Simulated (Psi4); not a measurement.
# SO2 (sulfur dioxide) at PBE0/def2-TZVPP

Aim: the vertical ionisation energy of SO2 (sulfur dioxide) at PBE0/def2-TZVPP, from 2 runs. 

Program for the calculation: Psi4 1.11.

6 further runs of the same task are left out: 6 that didn't finish.

**Experimental background.**

NIST CCCBDB quotes, for the gas: vertical ionisation energy 12.5 eV; dipole moment 1.63 D.

The runs below are set against these values where they give the same quantity.

## Step 1: Starting point

SO2 has 3 atoms, charge 0, and is taken as a singlet. As SMILES, `O=S=O`. The shape is that of a PBE0-D4/def2-TZVP optimisation.

Bond lengths: O1–S2 1.431 Å, S2–O3 1.431 Å. Angles: O1–S2–O3 118.9°.

## Step 2: Energy and gradient at PBE0/def2-TZVPP

The input, calc.py:

```python
import psi4

psi4.set_memory(2200000000)
psi4.set_num_threads(1)
psi4.set_output_file('run.log', False)

m = psi4.geometry("""
0 1
O     -0.974420     0.645900    -0.459510
S      0.269520     0.357380     0.186790
O      0.704900    -1.003280     0.272720
symmetry c1
no_reorient
no_com
""")

options = {'basis': 'def2-TZVPP', 'puream': True, 'e_convergence': 1e-09, 'd_convergence': 1e-08, 'scf_type': 'pk', 'dft_radial_points': 99, 'dft_spherical_points': 590}
psi4.set_options(options)

E, wfn = psi4.gradient("pbe0", molecule=m, return_wfn=True)
psi4.oeprop(wfn, "MULLIKEN_CHARGES", "LOWDIN_CHARGES", "QUADRUPOLE", title="PBE0")
print('gradient / Eh bohr^-1')
print(E.np.round(6))
print(f'energy = {wfn.energy():.10f} Eh')
```

Run with:

```bash
$ python calc.py
```

run.log:

```text
[...]
  Running in c1 symmetry.
[...]
  Nuclear repulsion =  108.393821834018638
[...]
  Multiplicity = 1
[...]
  Nalpha       = 16
  Nbeta        = 16
[...]
    Number of basis functions: 104
[...]
   @RKS iter   1:  -548.19337885902326    1.52852e-01   7.70398e-03 DIIS/ADIIS
[...]
   @RKS iter  11:  -548.41123889395044   -1.36424e-12   1.01626e-09 DIIS
[...]
    Orbital Energies [Eh]
    ---------------------
    Doubly Occupied:
       1A    -89.197839     2A    -19.265494     3A    -19.265470
       4A     -8.158311     5A     -6.095241     6A     -6.092962
       7A     -6.088973     8A     -1.181008     9A     -1.086426
      10A     -0.656955    11A     -0.515245    12A     -0.514029
      13A     -0.513605    14A     -0.395387    15A     -0.380625
      16A     -0.349762
[...]
  @RKS Final Energy:  -548.41123889395044
   => Energetics <=
    Nuclear Repulsion Energy =            108.3938218340186381
    One-Electron Energy =                -971.2216597105327764
    Two-Electron Energy =                 346.6552280788645817
    DFT Exchange-Correlation Energy =     -32.2386290963008051
    Empirical Dispersion Energy =           0.0000000000000000
    VV10 Nonlocal Energy =                  0.0000000000000000
    Total Energy =                       -548.4112388939503262
[...]
  -Total Gradient:
     Atom            X                  Y                   Z
    ------   -----------------  -----------------  -----------------
       1       -0.000147167477    -0.000043503094    -0.000085107716
       2        0.000174137895     0.000231618779     0.000120765290
       3       -0.000015606298    -0.000173046975    -0.000027781702
[...]
 Multipole Moments:
 ------------------------------------------------------------------------------------
     Multipole            Electronic (a.u.)      Nuclear  (a.u.)        Total (a.u.)
 ------------------------------------------------------------------------------------
 L = 1.  Multiply by 2.5417464519 to convert [e a0] to [Debye]
 Dipole X            :         -3.7051856            4.0745519            0.3693663
 Dipole Y            :         -4.9130267            5.4028026            0.4897758
 Dipole Z            :         -2.5678673            2.8238555            0.2559883
 Magnitude           :                                                    0.6647119
 L = 2.  Multiply by 1.3450342976 to convert [e a0^2] to [Debye ang]
 Quadrupole XX       :        -63.2126402           45.4713800          -17.7412602
 Quadrupole XY       :         34.3002166          -32.6808950            1.6193216
[...]
  Mulliken Charges: (a.u.)
   Center  Symbol    Alpha    Beta     Spin     Total
       1     O     4.16085  4.16085  0.00000 -0.32170
       2     S     7.67830  7.67830  0.00000  0.64340
       3     O     4.16085  4.16085  0.00000 -0.32170
   Total alpha = 16.00000, Total beta = 16.00000, Total charge =  0.00000
  Lowdin Charges: (a.u.)
   Center  Symbol    Alpha    Beta     Spin     Total
       1     O     4.12935  4.12935  0.00000 -0.25871
       2     S     7.74129  7.74129  0.00000  0.51742
       3     O     4.12935  4.12935  0.00000 -0.25871
[...]
```

Standard output:

```text
gradient / Eh bohr^-1
[[-1.47e-04 -4.40e-05 -8.50e-05]
 [ 1.74e-04  2.32e-04  1.21e-04]
 [-1.60e-05 -1.73e-04 -2.80e-05]]
energy = -548.4112388940 Eh
```

Run time: 28 s. Hardware: 1 thread of Intel Xeon Platinum 8259CL at 2.50GHz (Skylake/Cascade Lake), shared host; peak memory 0.85 GiB.

## Step 3: The doublet cation at the same level

The input, calc.in:

```
memory 2200 MB

molecule {
  1 2
  O     -0.974420     0.645900    -0.459510
  S      0.269520     0.357380     0.186790
  O      0.704900    -1.003280     0.272720
  symmetry c1
}

set globals {
  basis                def2-TZVPP
  reference            uks
  puream               true
  e_convergence        1e-09
  d_convergence        1e-08
  scf_type             pk
  dft_radial_points    99
  dft_spherical_points 590
  maxiter              100
}

result, w = gradient('pbe0', return_wfn=True)
oeprop(w, 'DIPOLE', 'MAYER_INDICES', 'LOWDIN_CHARGES')
```

Run with:

```bash
$ psi4 -n 1 calc.in calc.out
```

calc.out:

```text
[...]
  Running in c1 symmetry.
[...]
  Nuclear repulsion =  108.393821834018610
[...]
  Multiplicity = 2
[...]
  Nalpha       = 16
  Nbeta        = 15
[...]
    Number of basis functions: 104
[...]
   @UKS iter   1:  -547.74252360357764    6.03711e-01   6.95909e-03 DIIS/ADIIS
[...]
   @UKS iter  14:  -547.95696113539134   -2.95586e-12   5.26176e-09 DIIS
[...]
   @S^2 Observed:                7.615195214E-01
[...]
    Orbital Energies [Eh]
    ---------------------
    Alpha Occupied:
       1A    -89.556893     2A    -19.634192     3A    -19.634166
       4A     -8.517005     5A     -6.452928     6A     -6.451014
       7A     -6.449918     8A     -1.530115     9A     -1.439052
      10A     -1.000710    11A     -0.859976    12A     -0.846384
      13A     -0.838627    14A     -0.723848    15A     -0.718758
      16A     -0.712131
    Alpha Virtual:
      17A     -0.447644    18A     -0.257071    19A     -0.234331
      20A     -0.020988    21A     -0.019547    22A      0.033685
      23A      0.036564    24A      0.049451    25A      0.060237
[...]
  @UKS Final Energy:  -547.95696113539134
   => Energetics <=
    Nuclear Repulsion Energy =            108.3938218340186097
    One-Electron Energy =                -960.2638455046346735
    Two-Electron Energy =                 335.8477563344860073
    DFT Exchange-Correlation Energy =     -31.9346937992612609
    Empirical Dispersion Energy =           0.0000000000000000
    VV10 Nonlocal Energy =                  0.0000000000000000
    Total Energy =                       -547.9569611353913388
[...]
  -Total Gradient:
     Atom            X                  Y                   Z
    ------   -----------------  -----------------  -----------------
       1       -0.006673599547    -0.021796766277    -0.000000000010
       2        0.027740569102     0.030551124568     0.000000000008
       3       -0.021053626120    -0.008739663075     0.000000000002
[...]
 Multipole Moments:
 ------------------------------------------------------------------------------------
     Multipole            Electronic (a.u.)      Nuclear  (a.u.)        Total (a.u.)
 ------------------------------------------------------------------------------------
 L = 1.  Multiply by 2.5417464519 to convert [e a0] to [Debye]
 Dipole X            :          0.4589308            0.0041056            0.4630364
 Dipole Y            :          0.5054213            0.0045215            0.5099427
 Dipole Z            :          0.0000000            0.0000000            0.0000000
 Magnitude           :                                                    0.6887992
[...]
```

Wall time 29 s (1 thread of Intel Xeon Platinum 8259CL at 2.50GHz (Skylake/Cascade Lake), shared host); peak memory 0.85 GiB.

## Step 4: Summary of results

Level: PBE0/def2-TZVPP.

| quantity | value |
| --- | --- |
| singlet SO2: total energy | -548.41124 Eh |
| singlet SO2: dipole moment | 1.69 D |
| singlet SO2: HOMO energy | -9.52 eV |
| singlet SO2: LUMO energy | -3.35 eV |
| singlet SO2: HOMO–LUMO gap | 6.17 eV |
| singlet SO2: largest force on an atom | 0.016 eV/Å |
| doublet cation: total energy | -547.95696 Eh |
| doublet cation: HOMO energy (highest over α and β) | -18.67 eV |
| doublet cation: LUMO energy (lowest over α and β) | -15.22 eV |
| doublet cation: ⟨S²⟩ | 0.762 |
| doublet cation: largest force on an atom | 2.122 eV/Å |
| vertical ionisation energy (to the doublet cation) | 12.362 eV |

**Reading.** The vertical ionisation energy comes to 12.36 eV (285 kcal/mol). −ε(HOMO) before ionisation, 9.52 eV, is 2.84 eV below this ionisation energy. The measured vertical value is 12.50 eV (NIST CCCBDB): this level is 0.14 eV (1.1 %) too low. Mulliken charges (singlet SO2) run from -0.32 on O1 to +0.64 on S2; they depend strongly on the basis. At PBE0/def2-TZVPP: Experiment gives 1.63 D for the dipole moment (NIST CCCBDB), so the computed value is 0.06 D (4 %) too high.
